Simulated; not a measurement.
# SiH3 (doublet): one geometry, many settings at scale of all distances = 2.400, part 2 of 2

Gaussian basis; the settings change from run to run. The steps go on from the part before.

## (9) CCSDT(Q) on UHF/6-31G

File in.yaml:

```yaml
crystal:
  periodic: [false, false, false]
  atoms:
    - {symbol: Si, position_ang: [0.000215, -0.000149, -0.104969]}
    - {symbol: H, position_ang: [3.396836, 0.035023, 0.981882]}
    - {symbol: H, position_ang: [-1.730539, 2.928043, 0.967269]}
    - {symbol: H, position_ang: [-1.672291, -2.958916, 0.975742]}
basis:
  gaussian: {orbitals: 6-31G, fitting: {mean_field: def2-universal-jkfit}}
magnetization: {spin_polarized: true, initial_magnetization: 1}
hamiltonian: {pseudopotentials: {relativity: none}}
correlation: {method: ccsdt_q, electrons: outside_noble_gas}
scf: {omitted_lower_state_checks: [cluster_reference]}
```

Launch:

```
$ dft run in.yaml --threads 1 --pin off --events-out ev --progress --plain --max-ram 2393MiB
```

The log of the run:

```text
Functional definition: HF
  name "HF"
  cite "Fock, Z. Phys. 61, 126 (1930) doi:10.1007/BF01340294"
  parent pbe
  exchange = exact_x
  correlation = 0
these checks for a lower state are left out or cut short: cluster_reference
182 factors; integrals over basis functions are off by at most 1.9e-1 eV
mean field evaluation 1: about -7888.1991 eV, gradient 1.2e1 eV
mean field evaluation 2: about -7889.0310 eV, gradient 2.3e1 eV
mean field evaluation 4: about -7898.2287 eV, gradient 8.1e0 eV
mean field evaluation 8: about -7900.1464 eV, gradient 5.7e-2 eV
mean field evaluation 16: about -7900.1458 eV, gradient 1.6e-1 eV
mean field evaluation 32: about -7899.8159 eV, gradient 3.7e0 eV
mean field evaluation 64: about -7899.6143 eV, gradient 4.4e-2 eV
mean field evaluation 96: about -7899.6140 eV, gradient 4.0e-2 eV
mean field evaluation 128: about -7900.1462 eV, gradient 1.5e-1 eV
mean field evaluation 160: about -7896.4576 eV, gradient 9.9e0 eV
mean field -7900.14642464 eV, -290.3250261939 hartree, gradient 1.9e-7 eV, S^2 2.688913; 16 other end points of the search recorded, 0 dependent functions left out
5 core orbitals not correlated: weight in the atoms' cores, before any rotation towards them, 1.000 or more for the frozen orbitals, at most 0.000 for the correlated occupied ones
reference -7900.14642464 eV, -290.3250261939 hartree; 4, 3 occupied and 10, 11 virtual orbitals, 182 factors
second order -0.41434488 eV of doubles, -0.00000000 eV of singles
cycle   1  -0.56558431 eV  change   -1.5e-1 eV  update   4.3e-2
cycle   2  -0.67412823 eV  change   -1.1e-1 eV  update   2.1e-2
cycle   3  -0.67745699 eV  change   -3.3e-3 eV  update   6.7e-3
cycle   4  -0.68036120 eV  change   -2.9e-3 eV  update   5.1e-3
cycle   5  -0.68234139 eV  change   -2.0e-3 eV  update   4.6e-3
cycle   6  -0.68533194 eV  change   -3.0e-3 eV  update   4.3e-3
cycle   7  -0.69467038 eV  change   -9.3e-3 eV  update   4.0e-3
cycle   8  -0.69926098 eV  change   -4.6e-3 eV  update   3.5e-3
cycle   9  -0.70213235 eV  change   -2.9e-3 eV  update   3.3e-3
cycle  10  -0.70422725 eV  change   -2.1e-3 eV  update   3.2e-3
cycle  11  -0.70859048 eV  change   -4.4e-3 eV  update   3.1e-3
cycle  12  -0.72339039 eV  change   -1.5e-2 eV  update   2.9e-3
cycle  13  -0.74955208 eV  change   -2.6e-2 eV  update   2.5e-3
cycle  14  -0.74969640 eV  change   -1.4e-4 eV  update   2.9e-3
cycle  15  -0.75266606 eV  change   -3.0e-3 eV  update   1.9e-3
cycle  16  -0.75433292 eV  change   -1.7e-3 eV  update   1.3e-3
cycle  17  -0.75432523 eV  change    7.7e-6 eV  update   8.9e-4
cycle  18  -0.75462602 eV  change   -3.0e-4 eV  update   7.3e-4
cycle  19  -0.75463829 eV  change   -1.2e-5 eV  update   6.9e-4
cycle  20  -0.75479963 eV  change   -1.6e-4 eV  update   6.5e-4
cycle  21  -0.75529059 eV  change   -4.9e-4 eV  update   5.9e-4
cycle  22  -0.75539546 eV  change   -1.0e-4 eV  update   5.9e-4
cycle  23  -0.75526432 eV  change    1.3e-4 eV  update   6.1e-4
cycle  24  -0.75474742 eV  change    5.2e-4 eV  update   5.1e-4
cycle  25  -0.75473020 eV  change    1.7e-5 eV  update   4.4e-4
cycle  26  -0.75485054 eV  change   -1.2e-4 eV  update   3.7e-4
cycle  27  -0.75521509 eV  change   -3.6e-4 eV  update   3.1e-4
cycle  28  -0.75548973 eV  change   -2.7e-4 eV  update   2.4e-4
cycle  29  -0.75559793 eV  change   -1.1e-4 eV  update   1.8e-4
cycle  30  -0.75571178 eV  change   -1.1e-4 eV  update   1.5e-4
cycle  31  -0.75579944 eV  change   -8.8e-5 eV  update   1.3e-4
cycle  32  -0.75584538 eV  change   -4.6e-5 eV  update   1.0e-4
cycle  33  -0.75587746 eV  change   -3.2e-5 eV  update   8.7e-5
cycle  34  -0.75588355 eV  change   -6.1e-6 eV  update   7.1e-5
cycle  35  -0.75588619 eV  change   -2.6e-6 eV  update   6.4e-5
cycle  36  -0.75588955 eV  change   -3.4e-6 eV  update   6.1e-5
cycle  37  -0.75588710 eV  change    2.5e-6 eV  update   5.9e-5
cycle  38  -0.75589335 eV  change   -6.3e-6 eV  update   6.0e-5
cycle  39  -0.75589007 eV  change    3.3e-6 eV  update   5.9e-5
cycle  40  -0.75587763 eV  change    1.2e-5 eV  update   6.0e-5
cycle  41  -0.75587654 eV  change    1.1e-6 eV  update   6.1e-5
cycle  42  -0.75588697 eV  change   -1.0e-5 eV  update   6.1e-5
cycle  43  -0.75590260 eV  change   -1.6e-5 eV  update   5.0e-5
cycle  44  -0.75590996 eV  change   -7.4e-6 eV  update   3.7e-5
cycle  45  -0.75592961 eV  change   -2.0e-5 eV  update   2.3e-5
cycle  46  -0.75596516 eV  change   -3.6e-5 eV  update   1.6e-5
cycle  47  -0.75598193 eV  change   -1.7e-5 eV  update   1.6e-5
cycle  48  -0.75599610 eV  change   -1.4e-5 eV  update   1.2e-5
cycle  49  -0.75600312 eV  change   -7.0e-6 eV  update   7.9e-6
cycle  50  -0.75600982 eV  change   -6.7e-6 eV  update   5.6e-6
cycle  51  -0.75601681 eV  change   -7.0e-6 eV  update   5.3e-6
cycle  52  -0.75602524 eV  change   -8.4e-6 eV  update   4.7e-6
cycle  53  -0.75603070 eV  change   -5.5e-6 eV  update   4.1e-6
cycle  54  -0.75603193 eV  change   -1.2e-6 eV  update   3.4e-6
cycle  55  -0.75603127 eV  change    6.6e-7 eV  update   2.9e-6
cycle  56  -0.75603088 eV  change    4.0e-7 eV  update   2.5e-6
cycle  57  -0.75603082 eV  change    5.3e-8 eV  update   2.3e-6
cycle  58  -0.75603067 eV  change    1.5e-7 eV  update   2.2e-6
cycle  59  -0.75603054 eV  change    1.4e-7 eV  update   2.0e-6
cycle  60  -0.75603054 eV  change   1.1e-10 eV  update   1.8e-6
cycle  61  -0.75603035 eV  change    1.8e-7 eV  update   1.8e-6
cycle  62  -0.75603063 eV  change   -2.8e-7 eV  update   1.7e-6
cycle  63  -0.75603084 eV  change   -2.1e-7 eV  update   1.6e-6
cycle  64  -0.75603106 eV  change   -2.3e-7 eV  update   1.6e-6
cycle  65  -0.75603137 eV  change   -3.1e-7 eV  update   1.5e-6
cycle  66  -0.75603151 eV  change   -1.4e-7 eV  update   1.4e-6
cycle  67  -0.75603148 eV  change    2.8e-8 eV  update   1.3e-6
cycle  68  -0.75603137 eV  change    1.1e-7 eV  update   1.1e-6
cycle  69  -0.75603098 eV  change    3.9e-7 eV  update   9.0e-7
cycle  70  -0.75603063 eV  change    3.6e-7 eV  update   7.1e-7
cycle  71  -0.75603049 eV  change    1.4e-7 eV  update   5.1e-7
cycle  72  -0.75603013 eV  change    3.6e-7 eV  update   4.1e-7
cycle  73  -0.75602999 eV  change    1.3e-7 eV  update   2.5e-7
perturbative correction -0.00169631 eV, -0.0000623383 hartree
Total energy: -7900.90415094 eV, -290.3528721218 hartree
Checks for a lower state left out: cluster_reference
```

Run time: 2.6 s. Hardware: 1 thread of Arm Neoverse V2, shared host.

From the report: ⟨S²⟩ of the determinant 2.689 (pure doublet: 0.75); correlation -0.7577 eV; T1 0.042; largest double amplitude 0.28. The determinant is far from a pure spin state, so its energy mixes those of several spin states (harmless only where they are near-degenerate, as at dissociation).

## (10) CCSD(T)/def2-TZVP

File in.yaml:

```yaml
crystal:
  periodic: [false, false, false]
  atoms:
    - {symbol: Si, position_ang: [0.000215, -0.000149, -0.104969]}
    - {symbol: H, position_ang: [3.396836, 0.035023, 0.981882]}
    - {symbol: H, position_ang: [-1.730539, 2.928043, 0.967269]}
    - {symbol: H, position_ang: [-1.672291, -2.958916, 0.975742]}
basis:
  gaussian: {orbitals: def2-TZVP}
magnetization: {spin_polarized: true, initial_magnetization: 1}
hamiltonian: {xc: {name: r2SCAN}}
correlation: {method: ccsd_t, electrons: valence}
accuracy: high
```

The command is unchanged.

The log of the run:

```text
Functional definition: r2SCAN
  name "r2SCAN"
  cite "Furness, Kaplan, Ning, Perdew & Sun, J. Phys. Chem. Lett. 11, 8208 (2020) doi:10.1021/acs.jpclett.0c02405"
  cite "Furness, Kaplan, Ning, Perdew & Sun, J. Phys. Chem. Lett. 11, 9248 (2020) doi:10.1021/acs.jpclett.0c03077"
  parent r2scan
  parameter k0 = 0.174
  parameter k1 = 0.065
  parameter a1 = 4.9479
  exchange = r2scan_x(k0 = k0, k1 = k1, a1 = a1)
  correlation = r2scan_c
729 factors; integrals over basis functions are off by at most 4.0e-9 eV
mean field evaluation 1: about -7904.5104 eV, gradient 1.6e1 eV
mean field evaluation 2: about -7904.5072 eV, gradient 1.6e1 eV
mean field evaluation 4: about -7865.4186 eV, gradient 4.3e1 eV
mean field evaluation 8: about -7914.5477 eV, gradient 1.6e0 eV
mean field evaluation 16: about -7914.5781 eV, gradient 1.1e-5 eV
mean field evaluation 32: about -7914.5781 eV, gradient 7.6e-3 eV
mean field evaluation 64: about -7914.4965 eV, gradient 2.4e-3 eV
mean field evaluation 96: about -7914.4788 eV, gradient 2.7e-1 eV
mean field evaluation 128: about -7914.3232 eV, gradient 6.5e-6 eV
mean field evaluation 160: about -7914.5781 eV, gradient 1.6e-8 eV
mean field evaluation 192: about -7914.3240 eV, gradient 4.6e-1 eV
mean field evaluation 224: about -7914.4207 eV, gradient 2.6e0 eV
mean field evaluation 256: about -7914.5803 eV, gradient 1.7e-1 eV
mean field evaluation 288: about -7893.0760 eV, gradient 2.1e1 eV
mean field -7914.57807759 eV, -290.8553796577 hartree, gradient 4.3e-8 eV, S^2 2.477581; 14 other end points of the search recorded, 0 dependent functions left out
5 core orbitals not correlated: weight in the atoms' cores, before any rotation towards them, 1.000 or more for the frozen orbitals, at most 0.000 for the correlated occupied ones
reference -7900.37984880 eV, -290.3336043737 hartree; 4, 3 occupied and 46, 47 virtual orbitals, 729 factors
second order -1.67313035 eV of doubles, -0.25065216 eV of singles
cycle   1  -2.27397078 eV  change   -3.5e-1 eV  update   6.4e-2
cycle   2  -2.44969663 eV  change   -1.8e-1 eV  update   3.0e-2
cycle   3  -2.46249098 eV  change   -1.3e-2 eV  update   8.8e-3
cycle   4  -2.46982530 eV  change   -7.3e-3 eV  update   4.9e-3
cycle   5  -2.47038314 eV  change   -5.6e-4 eV  update   2.9e-3
cycle   6  -2.47039535 eV  change   -1.2e-5 eV  update   2.5e-3
cycle   7  -2.47185923 eV  change   -1.5e-3 eV  update   2.1e-3
cycle   8  -2.47357054 eV  change   -1.7e-3 eV  update   1.7e-3
cycle   9  -2.47359005 eV  change   -2.0e-5 eV  update   8.2e-4
cycle  10  -2.47410718 eV  change   -5.2e-4 eV  update   4.5e-4
cycle  11  -2.47416095 eV  change   -5.4e-5 eV  update   3.4e-4
cycle  12  -2.47415769 eV  change    3.3e-6 eV  update   2.9e-4
cycle  13  -2.47404621 eV  change    1.1e-4 eV  update   2.0e-4
cycle  14  -2.47416866 eV  change   -1.2e-4 eV  update   1.0e-4
cycle  15  -2.47420843 eV  change   -4.0e-5 eV  update   5.3e-5
cycle  16  -2.47420191 eV  change    6.5e-6 eV  update   3.2e-5
cycle  17  -2.47418838 eV  change    1.4e-5 eV  update   2.0e-5
cycle  18  -2.47418832 eV  change    6.1e-8 eV  update   1.4e-5
cycle  19  -2.47419247 eV  change   -4.2e-6 eV  update   1.1e-5
cycle  20  -2.47419638 eV  change   -3.9e-6 eV  update   9.4e-6
cycle  21  -2.47419578 eV  change    6.0e-7 eV  update   5.8e-6
cycle  22  -2.47419778 eV  change   -2.0e-6 eV  update   2.8e-6
cycle  23  -2.47419842 eV  change   -6.3e-7 eV  update   1.6e-6
cycle  24  -2.47419893 eV  change   -5.1e-7 eV  update   1.0e-6
cycle  25  -2.47419828 eV  change    6.4e-7 eV  update   7.4e-7
cycle  26  -2.47419783 eV  change    4.6e-7 eV  update   5.2e-7
cycle  27  -2.47419752 eV  change    3.1e-7 eV  update   3.4e-7
cycle  28  -2.47419739 eV  change    1.3e-7 eV  update   2.4e-7
cycle  29  -2.47419729 eV  change    1.1e-7 eV  update   1.9e-7
cycle  30  -2.47419725 eV  change    3.2e-8 eV  update   1.5e-7
cycle  31  -2.47419726 eV  change   -9.0e-9 eV  update   1.2e-7
cycle  32  -2.47419722 eV  change    4.5e-8 eV  update   9.6e-8
cycle  33  -2.47419721 eV  change    8.6e-9 eV  update   7.7e-8
cycle  34  -2.47419723 eV  change   -1.8e-8 eV  update   6.4e-8
cycle  35  -2.47419720 eV  change    3.0e-8 eV  update   5.1e-8
cycle  36  -2.47419720 eV  change    3.0e-9 eV  update   4.0e-8
cycle  37  -2.47419718 eV  change    1.2e-8 eV  update   3.5e-8
cycle  38  -2.47419720 eV  change   -1.4e-8 eV  update   3.5e-8
cycle  39  -2.47419698 eV  change    2.2e-7 eV  update   1.3e-7
cycle  40  -2.47419687 eV  change    1.0e-7 eV  update   9.4e-8
cycle  41  -2.47419681 eV  change    6.5e-8 eV  update   7.0e-8
cycle  42  -2.47419679 eV  change    2.4e-8 eV  update   5.4e-8
cycle  43  -2.47419677 eV  change    1.1e-8 eV  update   3.9e-8
cycle  44  -2.47419678 eV  change   -9.6e-9 eV  update   2.9e-8
cycle  45  -2.47419679 eV  change   -4.9e-9 eV  update   2.6e-8
cycle  46  -2.47419679 eV  change   4.3e-10 eV  update   2.5e-8
cycle  47  -2.47419679 eV  change    2.0e-9 eV  update   2.4e-8
cycle  48  -2.47419679 eV  change   7.3e-10 eV  update   2.3e-8
cycle  49  -2.47419679 eV  change   -2.5e-9 eV  update   2.1e-8
cycle  50  -2.47419679 eV  change   3.1e-11 eV  update   1.9e-8
cycle  51  -2.47419679 eV  change   1.8e-10 eV  update   1.8e-8
cycle  52  -2.47419679 eV  change    2.3e-9 eV  update   1.7e-8
cycle  53  -2.47419679 eV  change   3.2e-10 eV  update   1.4e-8
cycle  54  -2.47419679 eV  change   -3.4e-9 eV  update   9.3e-9
cycle  55  -2.47419679 eV  change  -7.7e-10 eV  update   5.8e-9
cycle  56  -2.47419679 eV  change  -5.1e-10 eV  update   4.0e-9
cycle  57  -2.47419679 eV  change    1.1e-9 eV  update   3.2e-9
cycle  58  -2.47419679 eV  change    1.1e-9 eV  update   2.5e-9
cycle  59  -2.47419679 eV  change   5.8e-10 eV  update   1.8e-9
cycle  60  -2.47419679 eV  change   2.6e-10 eV  update   1.2e-9
cycle  61  -2.47419679 eV  change   5.5e-11 eV  update  9.7e-10
cycle  62  -2.47419679 eV  change   2.4e-10 eV  update  7.9e-10
perturbative correction -0.07871443 eV, -0.0028927020 hartree
Total energy: -7902.93276002 eV, -290.4274221305 hartree
```

It took 49 s on 1 thread of Arm Neoverse V2, shared host.

From the report: ⟨S²⟩ of the determinant 2.478 (pure doublet: 0.75); correlation -2.5529 eV; T1 0.051; largest double amplitude 0.07. The determinant is far from a pure spin state, so its energy mixes those of several spin states (harmless only where they are near-degenerate, as at dissociation). The orbitals are Kohn-Sham ones, so correlation energy and T1 don't compare with those on Hartree-Fock orbitals.

## (11) The runs in one table

 † marks a result that the program doubts.

```
                                           level         correlated  functions  energy (eV)    time
               BCCD/6-31++G** (on PBE0 orbitals)  outside noble gas         41   -7901.8607    10 s
                                  CISDT/def2-SVP            valence         33   -7899.2181     7 s
              CASCI(5,3)/6-31G* (relativity set)                            25   -7909.0862  0.57 s
MP2 on ROHF/def2-mTZVP (beside a point charge) †  outside noble gas         31   -7899.3158  0.48 s
        CASCI(1,3)/6-31G (beside a point charge)                            19   -7894.7725  0.21 s
                             NEVPT2(3,4)/6-31G †                all         19   -7899.1742   2.4 s
                                       FCI/6-31G            valence         19   -7900.9281    11 s
                           CCSDT(Q) on UHF/6-31G  outside noble gas         19   -7900.9042   2.6 s
          CCSD(T)/def2-TZVP (on r2SCAN orbitals)            valence         55   -7902.9328    49 s
```

## (12) What came out

What follows sums up all 2 parts.

```
quantity                                             value
    runs                                                 9
quickest  CASCI(1,3)/6-31G (beside a point charge), 0.21 s
 slowest      CCSD(T)/def2-TZVP (on r2SCAN orbitals), 49 s
```

What this shows: Total energies in different bases, with other cores or another treatment of relativity can't be set against each other. CCSD(T)/def2-TZVP (on r2SCAN orbitals) took 233 times as long as CASCI(1,3)/6-31G (beside a point charge); the jobs differ in more than the method.
